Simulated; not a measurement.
# SiPNH (quartet): one geometry, many settings, part 2 of 2

Gaussian basis; the settings change from run to run.

### Step 5. CCSD(T) on UHF/6-31G

in.yaml

```yaml
crystal:
  periodic: [false, false, false]
  atoms:
    - {symbol: N, position_ang: [0.000000, -0.653684, 1.908908]}
    - {symbol: Si, position_ang: [0.000000, 0.424943, 0.615445]}
    - {symbol: P, position_ang: [0.000000, -0.150432, -1.453120]}
    - {symbol: H, position_ang: [0.000000, 1.865832, 0.978241]}
basis:
  gaussian: {orbitals: 6-31G, fitting: {mean_field: def2-universal-jkfit}}
magnetization: {spin_polarized: true, initial_magnetization: 3}
hamiltonian: {pseudopotentials: {relativity: none}}
correlation: {method: ccsd_t, electrons: outside_noble_gas, diis_vectors: 1}
output: {forces: true}
```

On the command line:

```bash
dft run in.yaml --threads 1 --pin off --events-out ev --progress --plain --max-ram 2393MiB
```

Log, cut to the lines that bear on the results:

```text
Functional definition: HF
  name "HF"
  cite "Fock, Z. Phys. 61, 126 (1930) doi:10.1007/BF01340294"
  parent pbe
[...]
351 factors; integrals over basis functions are off by at most 8.1e-2 eV
[...]
mean field -18626.10403792 eV, -684.4966981670 hartree, gradient 1.8e-6 eV, S^2 4.265481; 13 other end points of the search recorded, 0 dependent functions left out
determinant -18626.10403792 eV, -684.4966981670 hartree, with singles and doubles -18630.73293344 eV, -684.6668069397 hartree
determinant -18623.74868190 eV, -684.4101404296 hartree, with singles and doubles -18628.32271795 eV, -684.5782331540 hartree
determinant -18623.25650535 eV, -684.3920532751 hartree, with singles and doubles -18628.36198047 eV, -684.5796760249 hartree
determinant -18623.23456820 eV, -684.3912470994 hartree, with singles and doubles -18628.13993777 eV, -684.5715161063 hartree
[...]
11 core orbitals not correlated: weight in the atoms' cores, before any rotation towards them, 1.000 or more for the frozen orbitals, at most 0.000 for the correlated occupied ones
reference -18626.10403792 eV, -684.4966981670 hartree; 9, 6 occupied and 17, 20 virtual orbitals, 351 factors
second order -3.52186306 eV of doubles, -0.00000000 eV of singles
cycle   1  -4.63288131 eV  change   -4.0e-3 eV  update   6.5e-3
[...]
cycle  31  -4.66061113 eV  change   -1.4e-6 eV  update   9.9e-7
perturbative correction -0.14411852 eV, -0.0052962580 hartree
[...]
Total energy: -18630.90876757 eV, -684.6732687248 hartree
Atom 0 at     0.000000    -0.653684     1.908908 Å, force     0.000000    -1.986704     2.444252 eV/Å
Atom 1 at     0.000000     0.424943     0.615445 Å, force     0.000000     1.975803    -0.523113 eV/Å
Atom 2 at     0.000000    -0.150432    -1.453120 Å, force    -0.000000    -0.515736    -2.029868 eV/Å
Atom 3 at     0.000000     1.865832     0.978241 Å, force    -0.000000     0.526637     0.108730 eV/Å
Dipole moment:     0.000000     0.392755    -0.281390 e Å
```

It took 24 s on 1 thread of Intel Xeon at 2.50GHz, shared host.

From the report: ⟨S²⟩ of the determinant 4.265 (pure quartet: 3.75); correlation -4.8047 eV; T1 0.052; largest double amplitude 0.14. The determinant is far from a pure spin state, so its energy mixes those of several spin states (harmless only where they are near-degenerate, as at dissociation).

### Step 6. BCCD(T) on UHF/cc-pVDZ

in.yaml

```yaml
crystal:
  periodic: [false, false, false]
  atoms:
    - {symbol: N, position_ang: [0.000000, -0.653684, 1.908908]}
    - {symbol: Si, position_ang: [0.000000, 0.424943, 0.615445]}
    - {symbol: P, position_ang: [0.000000, -0.150432, -1.453120]}
    - {symbol: H, position_ang: [0.000000, 1.865832, 0.978241]}
basis:
  gaussian: {orbitals: cc-pVDZ, point_charges: [{charge: 0.50, position_ang: [4.838, 0.937, 0.125]}]}
magnetization: {spin_polarized: true, initial_magnetization: 3}
correlation: {method: bccd_t, electrons: valence, diis_vectors: 12}
```

Launched as before.

Log, cut to the lines that bear on the results:

```text
Functional definition: HF
  name "HF"
  cite "Fock, Z. Phys. 61, 126 (1930) doi:10.1007/BF01340294"
  parent pbe
[...]
555 factors; integrals over basis functions are off by at most 1.0e-3 eV
[...]
mean field -18629.37135901 eV, -684.6167700021 hartree, gradient 2.3e-6 eV, S^2 4.213235; 7 other end points of the search recorded, 0 dependent functions left out
determinant -18629.37135901 eV, -684.6167700021 hartree, with singles and doubles -18638.04020404 eV, -684.9353441809 hartree
determinant -18627.41521366 eV, -684.5448829866 hartree, with singles and doubles -18636.01878363 eV, -684.8610583510 hartree
determinant -18627.05922909 eV, -684.5318007949 hartree, with singles and doubles -18636.12870106 eV, -684.8650977422 hartree
11 core orbitals not correlated: weight in the atoms' cores, before any rotation towards them, 1.000 or more for the frozen orbitals, at most 0.000 for the correlated occupied ones
reference -18629.37135901 eV, -684.6167700021 hartree; 9, 6 occupied and 35, 38 virtual orbitals, 555 factors
second order -7.14538239 eV of doubles, -0.00000000 eV of singles
cycle   1  -8.63294442 eV  change    3.6e-2 eV  update   3.0e-2
[...]
cycle  15  -8.63770140 eV  change    4.7e-6 eV  update   1.8e-5
perturbative correction -0.40559994 eV, -0.0149055227 hartree
Total energy: -18638.41466034 eV, -684.9491051964 hartree
```

Run time: 24 s. Hardware: 1 thread of Intel Xeon at 2.50GHz, shared host.

From the report: ⟨S²⟩ of the determinant 4.213 (pure quartet: 3.75); correlation -9.0433 eV; largest double amplitude 0.09.

### Step 7. BCCD/6-31G

Edit in.yaml of step 6 so:

```diff
@@ -8,4 +8,5 @@
 basis:
-  gaussian: {orbitals: cc-pVDZ, point_charges: [{charge: 0.50, position_ang: [4.838, 0.937, 0.125]}]}
+  gaussian: {orbitals: 6-31G}
 magnetization: {spin_polarized: true, initial_magnetization: 3}
-correlation: {method: bccd_t, electrons: valence, diis_vectors: 12}
+hamiltonian: {xc: {name: PBE}}
+correlation: {method: bccd, electrons: valence}
```

Launched as before.

Log, cut to the lines that bear on the results:

```text
Functional definition: PBE
  name "PBE"
  cite "Perdew, Burke & Ernzerhof, Phys. Rev. Lett. 77, 3865 (1996) doi:10.1103/PhysRevLett.77.3865"
  parent pbe
[...]
444 factors; integrals over basis functions are off by at most 2.0e-4 eV
[...]
mean field -18655.63896954 eV, -685.5820868843 hartree, gradient 4.1e-6 eV, S^2 3.805393; 1 other end points of the search recorded, 0 dependent functions left out
11 core orbitals not correlated: weight in the atoms' cores, before any rotation towards them, 1.000 or more for the frozen orbitals, at most 0.000 for the correlated occupied ones
reference -18624.42779107 eV, -684.4350972314 hartree; 9, 6 occupied and 17, 20 virtual orbitals, 444 factors
second order -5.42828138 eV of doubles, -0.76000845 eV of singles
cycle   1  -5.66181263 eV  change    5.3e-1 eV  update   1.3e-1
[...]
cycle  15  -6.13067625 eV  change    1.4e-5 eV  update   1.8e-5
Total energy: -18630.55846733 eV, -684.6603954283 hartree
```

Wall time 5.5 s (1 thread of Intel Xeon at 2.50GHz, shared host).

From the report: ⟨S²⟩ of the determinant 3.805 (pure quartet: 3.75); correlation -6.1307 eV; largest double amplitude 0.12.

### Step 8. BCCD(T)/cc-pVDZ

Edit in.yaml of step 7 so:

```diff
@@ -8,5 +8,6 @@
 basis:
-  gaussian: {orbitals: 6-31G}
+  gaussian: {orbitals: cc-pVDZ}
 magnetization: {spin_polarized: true, initial_magnetization: 3}
-hamiltonian: {xc: {name: PBE}}
-correlation: {method: bccd, electrons: valence}
+hamiltonian: {xc: {name: PBE0}}
+correlation: {method: bccd_t, electrons: valence}
+scf: {lower_state_search: full}
```

Launched as before.

Log, cut to the lines that bear on the results:

```text
Functional definition: PBE0
  name "PBE0"
  cite "Adamo & Barone, J. Chem. Phys. 110, 6158 (1999) doi:10.1063/1.478522"
  cite "Perdew, Burke & Ernzerhof, Phys. Rev. Lett. 77, 3865 (1996) doi:10.1103/PhysRevLett.77.3865"
  parent pbe
[...]
555 factors; integrals over basis functions are off by at most 1.0e-3 eV
[...]
mean field -18659.72365400 eV, -685.7321962695 hartree, gradient 5.9e-6 eV, S^2 3.876737; 10 other end points of the search recorded, 0 dependent functions left out
11 core orbitals not correlated: weight in the atoms' cores, before any rotation towards them, 1.000 or more for the frozen orbitals, at most 0.000 for the correlated occupied ones
reference -18628.54041117 eV, -684.5862332323 hartree; 9, 6 occupied and 35, 38 virtual orbitals, 555 factors
second order -8.40581453 eV of doubles, -0.39074025 eV of singles
cycle   1  -8.97469441 eV  change   -1.8e-1 eV  update   1.1e-1
[...]
cycle  17  -9.42032337 eV  change    6.9e-7 eV  update   1.8e-5
perturbative correction -0.40552278 eV, -0.0149026874 hartree
Total energy: -18638.36625732 eV, -684.9473264180 hartree
```

It took 32 s on 1 thread of Intel Xeon at 2.50GHz, shared host.

From the report: ⟨S²⟩ of the determinant 3.877 (pure quartet: 3.75); correlation -9.8258 eV; largest double amplitude 0.09.

### Step 9. MP2 on UHF/cc-pVDZ

Edit in.yaml of step 8 so:

```diff
@@ -10,4 +10,3 @@
 magnetization: {spin_polarized: true, initial_magnetization: 3}
-hamiltonian: {xc: {name: PBE0}}
-correlation: {method: bccd_t, electrons: valence}
-scf: {lower_state_search: full}
+correlation: {method: mp2, electrons: outside_noble_gas}
+output: {forces: true}
```

The command is unchanged.

Log, cut to the lines that bear on the results:

```text
Functional definition: HF
  name "HF"
  cite "Fock, Z. Phys. 61, 126 (1930) doi:10.1007/BF01340294"
  parent pbe
[...]
555 factors; integrals over basis functions are off by at most 1.0e-3 eV
[...]
mean field -18629.39759661 eV, -684.6177342162 hartree, gradient 2.5e-6 eV, S^2 4.211462; 8 other end points of the search recorded, 0 dependent functions left out
11 core orbitals not correlated: weight in the atoms' cores, before any rotation towards them, 1.000 or more for the frozen orbitals, at most 0.000 for the correlated occupied ones
reference -18629.39759661 eV, -684.6177342162 hartree; 9, 6 occupied and 35, 38 virtual orbitals, 555 factors
second order -7.14932746 eV of doubles, -0.00000000 eV of singles
[...]
Total energy: -18636.54692407 eV, -684.8804671544 hartree
Atom 0 at     0.000000    -0.653684     1.908908 Å, force    -0.000000    -0.671315     0.769138 eV/Å
Atom 1 at     0.000000     0.424943     0.615445 Å, force    -0.000000     0.793779    -0.435114 eV/Å
Atom 2 at     0.000000    -0.150432    -1.453120 Å, force    -0.000000    -0.110702    -0.330965 eV/Å
Atom 3 at     0.000000     1.865832     0.978241 Å, force     0.000000    -0.011762    -0.003059 eV/Å
Dipole moment:     0.000000     0.320897    -0.268455 e Å
```

Run time: 10 s. Hardware: 1 thread of Intel Xeon at 2.50GHz, shared host.

From the report: ⟨S²⟩ of the determinant 4.211 (pure quartet: 3.75).

### Step 10. NEVPT2(5,6)/STO-3G

Edit in.yaml of step 9 so:

```diff
@@ -8,5 +8,5 @@
 basis:
-  gaussian: {orbitals: cc-pVDZ}
-magnetization: {spin_polarized: true, initial_magnetization: 3}
-correlation: {method: mp2, electrons: outside_noble_gas}
-output: {forces: true}
+  gaussian: {orbitals: STO-3G}
+magnetization: {spin_polarized: false, initial_magnetization: 3}
+correlation: {method: sc_nevpt2, electrons: all, active_space: {window: {electrons: 5, orbitals: 6}}}
+accuracy: high
```

Same command.

Log:

```text
Functional definition: HF
  name "HF"
  cite "Fock, Z. Phys. 61, 126 (1930) doi:10.1007/BF01340294"
  parent pbe
  exchange = exact_x
  correlation = 0
434 factors; integrals over basis functions are off by at most 6.3e-9 eV
mean field evaluation 1: about -18406.1476 eV, gradient 3.6e1 eV
mean field evaluation 2: about -18406.1700 eV, gradient 3.6e1 eV
mean field evaluation 4: about -18412.0465 eV, gradient 1.5e1 eV
mean field evaluation 8: about -18413.9670 eV, gradient 4.9e-1 eV
mean field evaluation 16: about -18413.9665 eV, gradient 2.8e-8 eV
mean field evaluation 32: about -18413.0422 eV, gradient 4.9e0 eV
mean field evaluation 64: about -18413.9305 eV, gradient 7.1e-1 eV
mean field -18413.96650359 eV, -676.7007875723 hartree, gradient 2.8e-8 eV, S^2 3.750000; 4 other end points of the search recorded, 0 dependent functions left out
reference -18413.96650359 eV, -676.7007875723 hartree; 20, 17 occupied and 4, 7 virtual orbitals, 434 factors
state -18415.93043037 eV, -676.7729605500 hartree
state -18415.93043037 eV, -676.7729605500 hartree; corrected -18417.73693386 eV, -676.8393483289 hartree
Total energy: -18417.73693386 eV, -676.8393483289 hartree
```

Run time: 3.6 s. Hardware: 1 thread of Intel Xeon at 2.50GHz, shared host.

From the report: 45 determinants; active occupations 1.75, 1.00, 1.00, 1.00, 0.24, 0.00.

### Step 11. The runs in one table

 † marks a result that the program doubts.

| level | correlated | functions | energy (eV) | time |
| --- | --- | --- | --- | --- |
| NEVPT2(9,6)/6-31G † | outside noble gas | 37 | -18629.3696 | 15 s |
| CCSD(T) on UHF/STO-3G | valence | 24 | -18418.3826 | 2.5 s |
| MRCISD+Q(5,4)/6-31G (mean of several states) † | valence | 37 | -18629.1323 | 19 s |
| CCSD(T) on UHF/6-31G | outside noble gas | 37 | -18630.9088 | 24 s |
| BCCD(T) on UHF/cc-pVDZ (beside a point charge) | valence | 55 | -18638.4147 | 24 s |
| BCCD/6-31G (on PBE orbitals) | valence | 37 | -18630.5585 | 5.5 s |
| BCCD(T)/cc-pVDZ (on PBE0 orbitals) | valence | 55 | -18638.3663 | 32 s |
| MP2 on UHF/cc-pVDZ | outside noble gas | 55 | -18636.5469 | 10 s |
| NEVPT2(5,6)/STO-3G | all | 24 | -18417.7369 | 3.6 s |

### Step 12. Summary of results

This closing draws on all 2 parts.

```
quantity                                     value
    runs                                         9
quickest              CCSD(T) on UHF/STO-3G, 2.5 s
 slowest  BCCD(T)/cc-pVDZ (on PBE0 orbitals), 32 s
```

Total energies in different bases, with other cores or another treatment of relativity can't be set against each other. BCCD(T)/cc-pVDZ (on PBE0 orbitals) took 13 times as long as CCSD(T) on UHF/STO-3G; the jobs differ in more than the method.
